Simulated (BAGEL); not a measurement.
# B3LYP/6-31G(d) (density fitting with cc-pvqz-jkfit, spherical functions) run of CCl3F (trichlorofluoromethane)

What is the energy change on altering one bond length of CCl3F (trichlorofluoromethane) at B3LYP/6-31G* (density fitting with cc-pvqz-jkfit, spherical functions)? 

Program for the calculation: BAGEL 1.2.2.

1 further run of the same task is left out (set aside as unsound or not needed).

**Measured values to compare with.**

From NIST CCCBDB, for the gas: dipole moment 0.45 D.

The runs below are set against these values where they give the same quantity.

**1. The molecule**

CCl3F has 5 atoms, charge 0, and is taken as a singlet. SMILES: `FC(Cl)(Cl)Cl`. Geometry: relaxed at PBE0-D4/def2-TZVP.

Bond lengths: F1–C2 1.333 Å, C2–Cl3 1.760 Å, C2–Cl4 1.760 Å, C2–Cl5 1.760 Å. Angles: F1–C2–Cl3 108.5°, F1–C2–Cl4 108.5°, F1–C2–Cl5 108.5°, Cl3–C2–Cl4 110.4°, Cl3–C2–Cl5 110.4°, Cl4–C2–Cl5 110.4°.

**2. A single-point energy at B3LYP/6-31G(d) (density fitting with cc-pvqz-jkfit, spherical functions)**

input.json

```json
{ "bagel" : [

{
  "title" : "molecule",
  "basis" : "6-31gs.json",
  "df_basis" : "cc-pvqz-jkfit",
  "angstrom" : true,
  "geometry" : [
    { "atom" : "F", "xyz" : [       0.911880,      -0.820730,       0.677360 ] },
    { "atom" : "C", "xyz" : [       0.044670,      -0.040210,       0.033190 ] },
    { "atom" : "Cl", "xyz" : [      -1.384510,       0.157610,       1.040990 ] },
    { "atom" : "Cl", "xyz" : [      -0.379970,      -0.814480,      -1.489160 ] },
    { "atom" : "Cl", "xyz" : [       0.807920,       1.517810,      -0.262390 ] }
  ]
},

{ "title" : "ks", "xc_func" : "b3lyp" },

{ "title" : "print", "file" : "orbitals.molden", "orbitals" : true }

]}
```

The basis set 6-31G* is read from a file made from the Basis Set Exchange's data (not shown).

Launch:

```console
$ BAGEL_NUM_THREADS=1 BAGEL input.json > input.out
```

Log:

```text
* using 1 threads per process

  ===============================================================
  ===============================================================

  *** Geometry ***

  { "atom" : "F", "xyz" : [      1.723203,     -1.550955,      1.280025 ] },
  { "atom" : "C", "xyz" : [      0.084414,     -0.075986,      0.062720 ] },
  { "atom" : "Cl", "xyz" : [     -2.616345,      0.297840,      1.967186 ] },
  { "atom" : "Cl", "xyz" : [     -0.718039,     -1.539144,     -2.814105 ] },
  { "atom" : "Cl", "xyz" : [      1.526748,      2.868245,     -0.495845 ] },

  Number of auxiliary basis functions:      656

  Since a DF basis is specified, we compute 2- and 3-index integrals:
    o Being stored without compression. Storage requirement is 0.035 GB

  Number of basis functions:       82
  Number of electrons      :       66

    * METHOD: MOLECULE                             0.40

  *** Kohn-Sham DFT ***

    * Removing 9638 points whose weight is below 1.00e-10
    * Grid points: 64892

  === Nuclear Repulsion ===
   368.4609487492

       - DIIS with orbital gradients will be used.

  === KS iteration (b3lyp / 6-31gs.json) ===
      0      -1486.98364866          0.16144100           0.36
      1      -1487.56442838          0.15962750           0.33
      2      -1460.61469606          0.22240474           0.34
      3      -1516.25814153          0.05861803           0.31
      4      -1517.24441812          0.04874593           0.32
      5      -1518.39314734          0.01249763           0.31
      6      -1518.42252904          0.01237352           0.32
      7      -1518.49155244          0.00060704           0.32
      8      -1518.49180258          0.00015147           0.33
      9      -1518.49181511          0.00009695           0.33
     10      -1518.49181999          0.00000396           0.33
     11      -1518.49182000          0.00000135           0.33
     12      -1518.49182000          0.00000046           0.34
     13      -1518.49182000          0.00000026           0.33
     14      -1518.49182000          0.00000003           0.34
     15      -1518.49182000          0.00000001           0.33
     16      -1518.49182000          0.00000001           0.32
    * SCF iteration converged.

    * Permanent dipole moment:
           (    0.055546,    -0.049995,     0.041203) a.u.

    * METHOD: KS                                   5.85

    * METHOD: PRINT                                0.01

  ===============================================================
```

Run time: 6.6 s. Hardware: 1 thread of Arm Neoverse V2, shared host; peak memory 0.32 GiB.

**3. The distorted shape, same level**

job.json

```json
{ "bagel" : [

{
  "title" : "molecule",
  "basis" : "6-31gs.json",
  "df_basis" : "cc-pvqz-jkfit",
  "angstrom" : "true",
  "geometry" : [
    { "atom" : "F", "xyz" : [    1.041987,   -0.937831,    0.774004 ] },
    { "atom" : "C", "xyz" : [    0.044670,   -0.040210,    0.033190 ] },
    { "atom" : "Cl", "xyz" : [   -1.384510,    0.157610,    1.040990 ] },
    { "atom" : "Cl", "xyz" : [   -0.379970,   -0.814480,   -1.489160 ] },
    { "atom" : "Cl", "xyz" : [    0.807920,    1.517810,   -0.262390 ] }
  ]
},
{ "title" : "ks", "xc_func" : "b3lyp" },
{ "title" : "print", "file" : "orbitals.molden", "orbitals" : "true" }

]}
```

The basis set 6-31G* is read from a file made from the Basis Set Exchange's data (not shown).

Launch:

```console
$ BAGEL_NUM_THREADS=1 BAGEL job.json > job.out
```

Log:

```text
* using 1 threads per process

  ===============================================================
  ===============================================================

  *** Geometry ***

  { "atom" : "F", "xyz" : [      1.969070,     -1.772244,      1.462656 ] },
  { "atom" : "C", "xyz" : [      0.084414,     -0.075986,      0.062720 ] },
  { "atom" : "Cl", "xyz" : [     -2.616345,      0.297840,      1.967186 ] },
  { "atom" : "Cl", "xyz" : [     -0.718039,     -1.539144,     -2.814105 ] },
  { "atom" : "Cl", "xyz" : [      1.526748,      2.868245,     -0.495845 ] },

  Number of auxiliary basis functions:      656

  Since a DF basis is specified, we compute 2- and 3-index integrals:
    o Being stored without compression. Storage requirement is 0.035 GB

  Number of basis functions:       82
  Number of electrons      :       66

    * METHOD: MOLECULE                             0.40

  *** Kohn-Sham DFT ***

    * Removing 9390 points whose weight is below 1.00e-10
    * Grid points: 65140

  === Nuclear Repulsion ===
   360.1502505020

       - DIIS with orbital gradients will be used.

  === KS iteration (b3lyp / 6-31gs.json) ===
      0      -1487.88572511          0.15908374           0.35
      1      -1493.10463224          0.13975729           0.32
      2      -1473.92649112          0.23631902           0.34
      3      -1515.12423515          0.07144319           0.34
      4      -1517.51218997          0.04269600           0.35
      5      -1518.40712385          0.00979893           0.34
      6      -1518.44143434          0.00853833           0.34
      7      -1518.47467992          0.00071536           0.34
      8      -1518.47513033          0.00019138           0.32
      9      -1518.47516861          0.00001205           0.32
     10      -1518.47516880          0.00000499           0.31
     11      -1518.47516881          0.00000075           0.32
     12      -1518.47516881          0.00000026           0.32
     13      -1518.47516881          0.00000013           0.34
     14      -1518.47516881          0.00000003           0.32
     15      -1518.47516881          0.00000001           0.33
    * SCF iteration converged.

    * Permanent dipole moment:
           (    0.289030,    -0.260141,     0.214641) a.u.

    * METHOD: KS                                   5.57

    * METHOD: PRINT                                0.01

  ===============================================================
```

It took 6.3 s on 1 thread of Arm Neoverse V2, shared host; peak memory 0.32 GiB.

**4. What came out**

Level: B3LYP/6-31G* (density fitting with cc-pvqz-jkfit, spherical functions).

```
                                                         quantity           value
                                        first shape: total energy  -1518.49182 Eh
                                       first shape: dipole moment          0.22 D
                                         first shape: HOMO energy        -8.77 eV
                                         first shape: LUMO energy        -1.38 eV
                                       first shape: HOMO–LUMO gap         7.39 eV
                                    distorted shape: total energy  -1518.47517 Eh
                                   distorted shape: dipole moment          1.13 D
                                     distorted shape: HOMO energy        -8.94 eV
                                     distorted shape: LUMO energy        -1.63 eV
                                   distorted shape: HOMO–LUMO gap         7.31 eV
energy change with the F1–C2 bond stretched from 1.333 to 1.533 Å        0.453 eV
```

In words: With the F1–C2 bond stretched from 1.333 to 1.533 Å the energy rises by 0.45 eV (10.4 kcal/mol). The first shape isn't relaxed at this level, so the change isn't measured from a minimum. Experiment gives 0.45 D for the dipole moment (NIST CCCBDB), so the computed value is 0.23 D (52 %) too low.
